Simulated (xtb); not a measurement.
xtb input (GFN1-xTB):

```bash
xtb mol.xyz --gfn 1 --sp --chrg 0 --uhf 1
```
mol.xyz:
```
6

C     -0.12186025    -1.69074357     0.02215318
C      0.54218933    -0.56026688     0.01153545
C     -0.07823455     0.72517373    -0.01044128
H      0.10845327    -2.74335182     0.03814959
H      1.63433789    -0.55645278     0.01934692
N     -0.54219405     1.77926070    -0.02814008
```

Output:

```
-----------------------------------------------------------
     |                   =====================                   |
     |                           x T B                           |
     |                   =====================                   |
     |                         S. Grimme                         |
     |          Mulliken Center for Theoretical Chemistry        |
     |                    University of Bonn                     |
      -----------------------------------------------------------

   xtb is free software: you can redistribute it and/or modify it under
   the terms of the GNU Lesser General Public License as published by
   the Free Software Foundation, either version 3 of the License, or
   (at your option) any later version.

   xtb is distributed in the hope that it will be useful,
   but WITHOUT ANY WARRANTY; without even the implied warranty of
   MERCHANTABILITY or FITNESS FOR A PARTICULAR PURPOSE.  See the
   GNU Lesser General Public License for more details.

   Cite this work as:
   * C. Bannwarth, E. Caldeweyher, S. Ehlert, A. Hansen, P. Pracht,
     J. Seibert, S. Spicher, S. Grimme, WIREs Comput. Mol. Sci., 2020, 11,
     e01493. DOI: 10.1002/wcms.1493

   for GFN2-xTB:
   * C. Bannwarth, S. Ehlert and S. Grimme., J. Chem. Theory Comput., 2019,
     15, 1652-1671. DOI: 10.1021/acs.jctc.8b01176
   for GFN1-xTB:
   * S. Grimme, C. Bannwarth, P. Shushkov, J. Chem. Theory Comput., 2017,
     13, 1989-2009. DOI: 10.1021/acs.jctc.7b00118
   for GFN0-xTB:
   * P. Pracht, E. Caldeweyher, S. Ehlert, S. Grimme, ChemRxiv, 2019, preprint.
     DOI: 10.26434/chemrxiv.8326202.v1
   for GFN-FF:
   * S. Spicher and S. Grimme, Angew. Chem. Int. Ed., 2020, 59, 15665-15673.
     DOI: 10.1002/anie.202004239

   for ALPB and GBSA implicit solvation:
   * S. Ehlert, M. Stahn, S. Spicher, S. Grimme, J. Chem. Theory Comput.,
     2021, 17, 4250-4261. DOI: 10.1021/acs.jctc.1c00471

   for ddCOSMO and CPCM-X implicit solvation:
   * M. Stahn, S. Ehlert, S. Grimme, J. Phys. Chem. A,
     2023, XX, XXXX-XXXX. DOI: 10.1021/acs.jpca.3c04382

   for DFT-D4:
   * E. Caldeweyher, C. Bannwarth and S. Grimme, J. Chem. Phys., 2017,
     147, 034112. DOI: 10.1063/1.4993215
   * E. Caldeweyher, S. Ehlert, A. Hansen, H. Neugebauer, S. Spicher,
     C. Bannwarth and S. Grimme, J. Chem. Phys., 2019, 150, 154122.
     DOI: 10.1063/1.5090222
   * E. Caldeweyher, J.-M. Mewes, S. Ehlert and S. Grimme, Phys. Chem. Chem. Phys.
     2020, 22, 8499-8512. DOI: 10.1039/D0CP00502A

   for sTDA-xTB:
   * S. Grimme and C. Bannwarth, J. Chem. Phys., 2016, 145, 054103.
     DOI: 10.1063/1.4959605

   in the mass-spec context:
   * V. Asgeirsson, C. Bauer and S. Grimme, Chem. Sci., 2017, 8, 4879.
     DOI: 10.1039/c7sc00601b
   * J. Koopman and S. Grimme, ACS Omega 2019, 4, 12, 15120-15133.
     DOI: 10.1021/acsomega.9b02011

   for metadynamics refer to:
   * S. Grimme, J. Chem. Theory Comput., 2019, 155, 2847-2862
     DOI: 10.1021/acs.jctc.9b00143

   for SPH calculations refer to:
   * S. Spicher and S. Grimme, J. Chem. Theory Comput., 2021, 17, 1701-1714
     DOI: 10.1021/acs.jctc.0c01306

   for ONIOM refer to:
   * C. Plett, A. Katbashev, S. Ehlert, S. Grimme, M. Bursch,
     Phys. Chem. Chem. Phys., 2023, 25, 17860-17868. DOI: 10.1039/D3CP02178E

   for DIPRO refer to:
   * J. Kohn, N. Gildemeister, S. Grimme, D. Fazzi, A. Hansen,
     J. Chem. Phys., 2023, just accepted.

   for PTB refer to:
   * S. Grimme, M. Mueller, A. Hansen, J. Chem. Phys., 2023, 158, 124111.
     DOI: 10.1063/5.0137838

   with help from (in alphabetical order)
   P. Atkinson, C. Bannwarth, F. Bohle, G. Brandenburg, E. Caldeweyher
   M. Checinski, S. Dohm, S. Ehlert, S. Ehrlich, I. Gerasimov, C. Hölzer
   A. Katbashev, J. Kohn, J. Koopman, C. Lavigne, S. Lehtola, F. März, M. Müller,
   F. Musil, H. Neugebauer, J. Pisarek, C. Plett, P. Pracht, F. Pultar,
   J. Seibert, P. Shushkov, S. Spicher, M. Stahn, M. Steiner, T. Strunk,
   J. Stückrath, T. Rose, and J. Unsleber

   ID    Z sym.   atoms
    1    6 C      1-3
    2    1 H      4, 5
    3    7 N      6

           -------------------------------------------------
          |                Calculation Setup                |
           -------------------------------------------------

           -------------------------------------------------
          |                 G F N 1 - x T B                 |
           -------------------------------------------------

        Reference                      10.1021/acs.jctc.7b00118
      * Hamiltonian:
        H0-scaling (s, p, d)           1.850000    2.250000    2.000000
        zeta-weighting                 0.000000
      * Dispersion:
        s8                             2.400000
        a1                             0.630000
        a2                             5.000000
        s9                             0.000000
      * Repulsion:
        kExp                           1.500000
        rExp                           1.000000
      * Coulomb:
        alpha                          2.000000
        third order                    atomic
        anisotropic                    false
      * Halogen bond correction:
        rad-scale                      1.300000
        damping                        0.440000

          ...................................................
          :                      SETUP                      :
          :.................................................:
          :  # basis functions                  20          :
          :  # atomic orbitals                  20          :
          :  # shells                           12          :
          :  # electrons                        19          :
          :  # halogen bonds                     0          :
          :  max. iterations                   250          :
          :  Hamiltonian                  GFN1-xTB          :
          :  restarted?                      false          :
          :  GBSA solvation                  false          :
          :  PC potential                    false          :
          :  electronic temp.          300.0000000     K    :
          :  accuracy                    1.0000000          :
          :  -> integral cutoff          0.2500000E+02      :
          :  -> integral neglect         0.1000000E-07      :
          :  -> SCF convergence          0.1000000E-05 Eh   :
          :  -> wf. convergence          0.2000000E-04 e    :
          :  Broyden damping             0.4000000          :
          :  net charge                          0          :
          :  unpaired electrons                  1          :
          ...................................................

 iter      E             dE          RMSdq      gap      omega  full diag
   1    -10.6319545 -0.106320E+02  0.920E+00    2.67       0.0  T
   2    -10.6358510 -0.389652E-02  0.551E+00    2.48       1.0  T
   3    -10.6353234  0.527655E-03  0.522E-01    2.44       1.0  T
   4    -10.6363575 -0.103411E-02  0.154E-01    2.42       1.0  T
   5    -10.6364211 -0.636601E-04  0.455E-02    2.43       1.0  T
   6    -10.6364296 -0.847336E-05  0.343E-03    2.44      11.9  T
   7    -10.6364297 -0.392328E-07  0.113E-03    2.44      36.2  T
   8    -10.6364297 -0.198058E-08  0.873E-05    2.44     467.4  T
   9    -10.6364297 -0.104361E-10  0.382E-05    2.44    1068.0  T

   *** convergence criteria satisfied after 9 iterations ***

         #    Occupation            Energy/Eh            Energy/eV
      -------------------------------------------------------------
         1        2.0000           -0.7551915             -20.5498
       ...           ...                  ...                  ...
         4        2.0000           -0.5884683             -16.0130
         5        2.0000           -0.5635768             -15.3357
         6        2.0000           -0.5286807             -14.3861
         7        2.0000           -0.4987347             -13.5713
         8        2.0000           -0.4947784             -13.4636
         9        2.0000           -0.4650487             -12.6546
        10        1.0000           -0.3898210             -10.6076 (HOMO)
        11                         -0.3001066              -8.1663 (LUMO)
        12                         -0.2330508              -6.3416
        13                         -0.1725330              -4.6949
        14                         -0.1242892              -3.3821
        15                         -0.1103566              -3.0030
       ...                                ...                  ...
        20                          1.2848636              34.9629
      -------------------------------------------------------------
                  HL-Gap            0.0897144 Eh            2.4413 eV
             Fermi-level           -0.3861993 Eh          -10.5090 eV

 SCC (total)                   0 d,  0 h,  0 min,  0.006 sec
 SCC setup                      ...        0 min,  0.000 sec (  2.484%)
 Dispersion                     ...        0 min,  0.000 sec (  2.093%)
 classical contributions        ...        0 min,  0.000 sec (  0.664%)
 integral evaluation            ...        0 min,  0.001 sec ( 21.808%)
 iterations                     ...        0 min,  0.002 sec ( 33.530%)
 molecular gradient             ...        0 min,  0.002 sec ( 34.188%)
 printout                       ...        0 min,  0.000 sec (  4.822%)

         :::::::::::::::::::::::::::::::::::::::::::::::::::::
         ::                     SUMMARY                     ::
         :::::::::::::::::::::::::::::::::::::::::::::::::::::
         :: total energy             -10.431150158036 Eh    ::
         :: gradient norm              0.016734498163 Eh/a0 ::
         :: HOMO-LUMO gap              2.441253945051 eV    ::
         ::.................................................::
         :: SCC energy               -10.636429662368 Eh    ::
         :: -> electrostatic           0.014738265003 Eh    ::
         :: repulsion energy           0.206754236009 Eh    ::
         :: dispersion energy         -0.001474731676 Eh    ::
         :: halogen bond corr.         0.000000000000 Eh    ::
         :: add. restraining           0.000000000000 Eh    ::
         :: total charge               0.000000000000 e     ::
         :::::::::::::::::::::::::::::::::::::::::::::::::::::

           -------------------------------------------------
          |                Property Printout                |
           -------------------------------------------------

    * Orbital Energies and Occupations

         #    Occupation            Energy/Eh            Energy/eV
      -------------------------------------------------------------
         1        2.0000           -0.7551915             -20.5498
         2        2.0000           -0.6748741             -18.3643
         3        2.0000           -0.6268165             -17.0565
         4        2.0000           -0.5884683             -16.0130
         5        2.0000           -0.5635768             -15.3357
         6        2.0000           -0.5286807             -14.3861
         7        2.0000           -0.4987347             -13.5713
         8        2.0000           -0.4947784             -13.4636
         9        2.0000           -0.4650487             -12.6546
        10        1.0000           -0.3898210             -10.6076 (HOMO)
        11                         -0.3001066              -8.1663 (LUMO)
        12                         -0.2330508              -6.3416
        13                         -0.1725330              -4.6949
        14                         -0.1242892              -3.3821
        15                         -0.1103566              -3.0030
        16                          0.1039122               2.8276
        17                          0.2671935               7.2707
Note: The following floating-point exceptions are signalling: IEEE_DENORMAL
normal termination of xtb
        18                          0.3556529               9.6778
        19                          0.6542588              17.8033
        20                          1.2848636              34.9629
      -------------------------------------------------------------
                  HL-Gap            0.0897144 Eh            2.4413 eV
             Fermi-level           -0.3861993 Eh          -10.5090 eV

  Mulliken/CM5 charges         n(s)   n(p)   n(d)
     1C    -0.04502 -0.09794   1.176  2.869  0.000
     2C    -0.02422 -0.07112   1.052  2.972  0.000
     3C     0.21563  0.33112   1.065  2.719  0.000
     4H     0.05893  0.11122   0.941  0.000  0.000
     5H     0.08104  0.13697   0.919  0.000  0.000
     6N    -0.28636 -0.41025   1.674  3.613  0.000

Wiberg/Mayer (AO) data.
largest (>0.10) Wiberg bond orders for each atom

 ---------------------------------------------------------------------------
     #   Z sym  total        # sym  WBO       # sym  WBO       # sym  WBO
 ---------------------------------------------------------------------------
     1   6 C    3.219 --     2 C    1.987     4 H    0.990     6 N    0.138
     2   6 C    3.992 --     1 C    1.987     3 C    1.083     5 H    0.889
     3   6 C    3.957 --     6 N    2.822     2 C    1.083
     4   1 H    1.007 --     1 C    0.990
     5   1 H    0.993 --     2 C    0.889
     6   7 N    3.014 --     3 C    2.822     1 C    0.138
 ---------------------------------------------------------------------------

Topologies differ in total number of bonds
Writing topology from bond orders to xtbtopo.mol

 dipole moment from electron density (au)
     X       Y       Z
   0.8928  -1.3025   0.0242  total (Debye):    4.014

           -------------------------------------------------
          | TOTAL ENERGY              -10.431150158036 Eh   |
          | GRADIENT NORM               0.016734498163 Eh/α |
          | HOMO-LUMO GAP               2.441253945051 eV   |
           -------------------------------------------------

------------------------------------------------------------------------
------------------------------------------------------------------------
 total:
 SCF:
```
